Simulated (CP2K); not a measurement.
# O3 (ozone) at RM1, part 2 of 2

CP2K 2026.2. The steps go on from the part before.

**3. The distorted shape**

Contents of gas.inp:

```
&GLOBAL
   PROJECT_NAME gas
   RUN_TYPE ENERGY_FORCE
   PRINT_LEVEL MEDIUM
&END
&FORCE_EVAL
   METHOD QS
   &DFT
      CHARGE 0
      MULTIPLICITY 1
      &QS
         METHOD RM1
         EPS_DEFAULT 1.0E-10
         &SE
            &COULOMB
               CUTOFF [angstrom] 50
               RC_RANGE [angstrom] 0
            &END
            &EXCHANGE
               CUTOFF [angstrom] 50
               RC_RANGE [angstrom] 0
            &END
         &END
      &END
      &POISSON
         PERIODIC NONE
         POISSON_SOLVER ANALYTIC
      &END
      &SCF
         SCF_GUESS ATOMIC
         EPS_SCF 1.0E-06
         MAX_SCF 150
         ADDED_MOS 2
         &DIAGONALIZATION
            ALGORITHM STANDARD
         &END
         &MIXING
            METHOD DIRECT_P_MIXING
            ALPHA 0.4
         &END
      &END
      &PRINT
         &MOMENTS
            PERIODIC F
            REFERENCE COM
            MAX_MOMENT 1
         &END
         &MO ON
            ENERGIES T
            OCCUPATION_NUMBERS T
            NDIGITS 6
            &EACH
               QS_SCF 0
            &END
            ADD_LAST NUMERIC
         &END
         &HIRSHFELD OFF
         &END
      &END
   &END
   &SUBSYS
      &CELL
         ABC [angstrom] 17.4 17.4 16.7
         PERIODIC NONE
      &END
      &COORD
         O      0.846210    -0.565340     0.407677
         O     -0.227042    -0.330144    -0.185530
         O     -0.590406     0.835816    -0.272638
      &END
      &TOPOLOGY
         &CENTER_COORDINATES
         &END
      &END
   &END
   &PRINT
      &FORCES ON
      &END
   &END
&END
```

Started as:

```bash
OMP_NUM_THREADS=1 cp2k.psmp -i gas.inp -o gas.out
```

Log:

```text
CP2K| version string:                                       CP2K version 2026.2
 CP2K| Input file name                                                   gas.inp

 GLOBAL| Basis set file name                                           BASIS_SET
 GLOBAL| Potential file name                                           POTENTIAL
 GLOBAL| Coordinate file name                                      __STD_INPUT__
 GLOBAL| Method name                                                        CP2K
 GLOBAL| Project name                                                        gas
 GLOBAL| Run type                                                   ENERGY_FORCE
 GLOBAL| FFT library                                                       FFTW3
 GLOBAL| Diagonalization library                                       ScaLAPACK
 GLOBAL| Global print level                                               MEDIUM
 GLOBAL| Total number of message passing processes                             1
 GLOBAL| Number of threads for this process                                    1
 GLOBAL| CPU model name                                                  UNKNOWN

 CELL| Volume [angstrom^3]:                                          5056.092000
 CELL| Vector a [angstrom]:      17.400     0.000     0.000   |a| =    17.400000
 CELL| Vector b [angstrom]:       0.000    17.400     0.000   |b| =    17.400000
 CELL| Vector c [angstrom]:       0.000     0.000    16.700   |c| =    16.700000
 CELL| Angle (b,c), alpha [degree]:                                    90.000000
 CELL| Angle (a,c), beta  [degree]:                                    90.000000
 CELL| Angle (a,b), gamma [degree]:                                    90.000000
 CELL| Numerically orthorhombic:                                             YES
 CELL| Periodicity                                                          NONE

 GENERATE|  Preliminary Number of Bonds generated:                             0
 GENERATE|  Achieved consistency in connectivity generation.

                                   2008 - 2015

 SEMIEMPIRICAL|                             Coulomb Integral cutoff/taper values
 SEMIEMPIRICAL| Cutoff [a.u.]                                             94.486
 SEMIEMPIRICAL| Taper  [a.u.]                                             94.486
 SEMIEMPIRICAL| Range  [a.u.]                                              0.000

 SEMIEMPIRICAL|                            Exchange Integral cutoff/taper values
 SEMIEMPIRICAL| Cutoff [a.u.]                                             94.486
 SEMIEMPIRICAL| Taper  [a.u.]                                             94.486
 SEMIEMPIRICAL| Range  [a.u.]                                              0.000

 ATOMIC KIND INFORMATION

  1. Atomic kind: O                                     Number of atoms:       3

     Orbital Basis Set                                             Oxygen_STO-6G

       Number of orbital shell sets:                                           2
       Number of orbital shells:                                               2
       Number of primitive Cartesian functions:                               12
       Number of Cartesian basis functions:                                    4
       Number of spherical basis functions:                                    4
       Norm type:                                                              2

     AE Potential information for                                         Oxygen
       Gaussian exponent of the core charge distribution:               3.753049
       Electronic configuration (s p d ...):                       2   4   0   0

 MOLECULE KIND INFORMATION

 All atoms are their own molecule, skipping detailed information

 TOTAL NUMBERS AND MAXIMUM NUMBERS

  Total number of            - Atomic kinds:                                   1
                             - Atoms:                                          3
                             - Shell sets:                                     6
                             - Shells:                                         6
                             - Primitive Cartesian functions:                 36
                             - Cartesian basis functions:                     12
                             - Spherical basis functions:                     12

  Maximum angular momentum of the orbital basis functions:                     1

 MODULE QUICKSTEP: ATOMIC COORDINATES IN ANGSTROM

   Atom Kind Element         X             Y             Z       Z(eff)     Mass
      1    1 O     8      9.418308      7.999422      8.690158   6.0000  15.9994
      2    1 O     8      8.345056      8.234618      8.096951   6.0000  15.9994
      3    1 O     8      7.981692      9.400578      8.009842   6.0000  15.9994

 SCF PARAMETERS         Density guess:                                    ATOMIC
                        --------------------------------------------------------
                        max_scf:                                             150
                        max_scf_history:                                       0
                        max_diis:                                              4
                        --------------------------------------------------------
                        eps_scf:                                        1.00E-06
                        eps_scf_history:                                0.00E+00
                        eps_diis:                                       1.00E-01
                        eps_eigval:                                     1.00E-05
                        --------------------------------------------------------
                        level_shift [a.u.]:                             0.000000
                        added MOs                                         2    0
                        --------------------------------------------------------
                        Mixing method:                           DIRECT_P_MIXING
                        --------------------------------------------------------
                        No outer SCF

 PW_GRID| Information for grid number                                          1
 PW_GRID| Cutoff [a.u.]                                                      1.0
 PW_GRID| spherical cutoff:                                                   NO
 PW_GRID|   Bounds   1             -7       7                Points:          15
 PW_GRID|   Bounds   2             -7       7                Points:          15
 PW_GRID|   Bounds   3             -7       7                Points:          15
 PW_GRID| Volume element (a.u.^3)   10.11         Volume (a.u.^3)     34120.2005
 PW_GRID| Grid span                                                    FULLSPACE

 POISSON| Solver                                                        ANALYTIC
 POISSON| Periodicity                                                       NONE

 Extrapolation method: initial_guess

 Number of electrons:                                                         18
 Number of occupied orbitals:                                                  9
 Number of molecular orbitals:                                                11

 Number of orbital functions:                                                 12
 Number of independent orbital functions:                                     12

 SCF WAVEFUNCTION OPTIMIZATION

  Step     Update method      Time    Convergence         Total energy    Change
  ------------------------------------------------------------------------------
     1 P_Mix/Diag. 0.40E+00    0.0     0.82277999       -31.3921089851 -3.14E+01
     2 P_Mix/Diag. 0.40E+00    0.0     0.49696198       -32.4911287880 -1.10E+00
     3 P_Mix/Diag. 0.40E+00    0.0     0.29971828       -33.2668227623 -7.76E-01
     4 P_Mix/Diag. 0.40E+00    0.0     0.18090552       -33.7763961331 -5.10E-01
     5 P_Mix/Diag. 0.40E+00    0.0     0.10941209       -34.0986758624 -3.22E-01
     6 P_Mix/Diag. 0.40E+00    0.0     0.06638743       -34.2982433178 -2.00E-01
     7 DIIS/Diag.  0.33E-02    0.0     0.06011547       -34.4203322535 -1.22E-01
     8 DIIS/Diag.  0.92E-03    0.0     0.00503076       -34.6074292984 -1.87E-01
     9 DIIS/Diag.  0.17E-02    0.0     0.00365007       -34.6074034345  2.59E-05
    10 DIIS/Diag.  0.19E-02    0.0     0.00402095       -34.6074203184 -1.69E-05
    11 DIIS/Diag.  0.29E-03    0.0     0.00071557       -34.6074344744 -1.42E-05
    12 DIIS/Diag.  0.54E-04    0.0     0.00012007       -34.6074349541 -4.80E-07
    13 DIIS/Diag.  0.21E-04    0.0     0.00008498       -34.6074349751 -2.10E-08
    14 DIIS/Diag.  0.10E-04    0.0     0.00002104       -34.6074349833 -8.22E-09
    15 DIIS/Diag.  0.41E-05    0.0     0.00001649       -34.6074349840 -7.10E-10
    16 DIIS/Diag.  0.22E-05    0.0     0.00000730       -34.6074349843 -2.19E-10
    17 DIIS/Diag.  0.73E-06    0.0     0.00000293       -34.6074349843 -5.37E-11
    18 DIIS/Diag.  0.25E-06    0.0     0.00000063       -34.6074349843 -6.68E-12

  *** SCF run converged in    18 steps ***

  Core-core repulsion energy [eV]:                            891.28304152347357
  Core Hamiltonian energy [eV]:                             -1557.68139825538378
  Two-electron integral energy [eV]:                         -550.63568183483801
  Electronic energy [eV]:                                   -1832.99923917280285

  Total energy [eV]:                                         -941.71619764932916

  Atomic reference energy [eV]:                               943.86922945429615
  Heat of formation [kcal/mol]:                                49.65009685580904

 MO| EIGENVALUES AND OCCUPATION NUMBERS
 MO|
 MO|  Index      Eigenvalue [a.u.]        Eigenvalue [eV]             Occupation
 MO|      1              -1.551121             -42.208154               2.000000
 MO|      2              -1.331248             -36.225087               2.000000
 MO|      3              -1.086989             -29.578472               2.000000
 MO|      4              -0.777334             -21.152347               2.000000
 MO|      5              -0.725753             -19.748740               2.000000
 MO|      6              -0.701753             -19.095683               2.000000
 MO|      7              -0.484665             -13.188409               2.000000
 MO|      8              -0.474076             -12.900277               2.000000
 MO|      9              -0.452741             -12.319697               2.000000
 MO|     10              -0.096556              -2.627412               0.000000
 MO|     11               0.057142               1.554900               0.000000
 MO| Sum:                                                              18.000000
 MO| E(Fermi):           -0.452741 a.u.        -12.319697 eV
 MO| Band gap:            0.356185 a.u.          9.692285 eV

 POPULATION ANALYSIS

  # Atom   Element   Kind        Atomic population                    Net charge
       1      O         1                 6.232815                     -0.232815
       2      O         1                 5.558952                      0.441048
       3      O         1                 6.208233                     -0.208233
 # Total charge                          18.000000                      0.000000

 SE_DIPOLE| Dipole type                                             non-periodic
 SE_DIPOLE| Moment [a.u.]           0.27605888       0.28606441       0.18886522
 SE_DIPOLE| Moment [Debye]          0.70167161       0.72710314       0.48004746
 SE_DIPOLE| Derivative [a.u.]       0.00000000       0.00000000       0.00000000

 ENERGY| Total FORCE_EVAL ( QS ) energy [hartree]            -34.607434984327128

 FORCES| Atomic forces [hartree/bohr]
 FORCES|   Atom     x               y               z               |f|
 FORCES|      1 -9.65042286E-02  3.01896741E-02 -5.23931765E-02   1.13883833E-01
 FORCES|      2  6.10412828E-02  5.68985558E-02  4.10959611E-02   9.30180729E-02
 FORCES|      3  3.54629458E-02 -8.70882300E-02  1.12972153E-02   9.47080113E-02
 FORCES| Sum     0.00000000E+00  0.00000000E+00  2.22044605E-16
 FORCES| Total atomic force                                       2.22044605E-16

 MEMORY| Estimated peak process memory [MiB]                                 138

 -------------------------------------------------------------------------------
 ----                             MULTIGRID INFO                            ----
 -------------------------------------------------------------------------------
 total grid count     :           156              cutoff [a.u.]            1.00

 -------------------------------------------------------------------------------
 -                                                                             -
 -                                T I M I N G                                  -
 -                                                                             -
 -------------------------------------------------------------------------------
 SUBROUTINE                       CALLS  ASD         SELF TIME        TOTAL TIME
                                MAXIMUM       AVERAGE  MAXIMUM  AVERAGE  MAXIMUM
 CP2K                                 1  1.0    0.004    0.004    0.043    0.043
 qs_forces                            1  2.0    0.000    0.000    0.033    0.033
 qs_energies                          1  3.0    0.000    0.000    0.032    0.032
 scf_env_do_scf                       1  4.0    0.000    0.000    0.031    0.031
 scf_env_do_scf_inner_loop           18  5.0    0.001    0.001    0.031    0.031
 qs_scf_new_mos                      18  6.0    0.000    0.000    0.022    0.022
 calculate_dm_sparse                 18  7.0    0.000    0.000    0.015    0.015
 cp_dbcsr_plus_fm_fm_t               18  8.0    0.000    0.000    0.015    0.015
 dbcsr_multiply_generic              18  9.0    0.001    0.001    0.011    0.011
 make_m2s                            36 10.0    0.000    0.000    0.006    0.006
 rebuild_ks_matrix                   19  6.8    0.000    0.000    0.006    0.006
 build_se_fock_matrix                19  7.8    0.000    0.000    0.006    0.006
 qs_ks_update_qs_env                 18  6.0    0.000    0.000    0.006    0.006
 build_fock_matrix_coulomb           19  8.8    0.001    0.001    0.005    0.005
 qs_init_subsys                       1  2.0    0.001    0.001    0.004    0.004
 -------------------------------------------------------------------------------

 -------------------------------------------------------------------------------
```

Run time: 0.43 s. Hardware: 1 thread of Arm Neoverse N1, shared host; peak memory 0.14 GiB.

**4. Outcome**

The summary covers parts 1 to 2.

At RM1:

| quantity | value |
| --- | --- |
| first shape: total energy | -34.60689 Eh |
| first shape: dipole moment | 1.09 D |
| first shape: HOMO energy | -12.32 eV |
| first shape: LUMO energy | -2.64 eV |
| first shape: HOMO–LUMO gap | 9.68 eV |
| first shape: heat of formation at this unrelaxed shape | 50.0 kcal/mol |
| first shape: largest force on an atom | 5.574 eV/Å |
| distorted shape: total energy | -34.60743 Eh |
| distorted shape: dipole moment | 1.12 D |
| distorted shape: HOMO energy | -12.32 eV |
| distorted shape: LUMO energy | -2.63 eV |
| distorted shape: HOMO–LUMO gap | 9.69 eV |
| distorted shape: heat of formation at this unrelaxed shape | 49.7 kcal/mol |
| distorted shape: largest force on an atom | 5.856 eV/Å |
| energy change with the atoms displaced | -0.015 eV |

With the atoms displaced the energy falls by 0.01 eV (1.4 kJ/mol). The first shape isn't relaxed at this level, so the change isn't measured from a minimum. The largest force (first shape) is 5.57 eV/Å: the shape isn't a stationary point for this species at this level. The measured dipole moment is 0.53 D (NIST CCCBDB); the computed value is 0.56 D (106 %) too high.
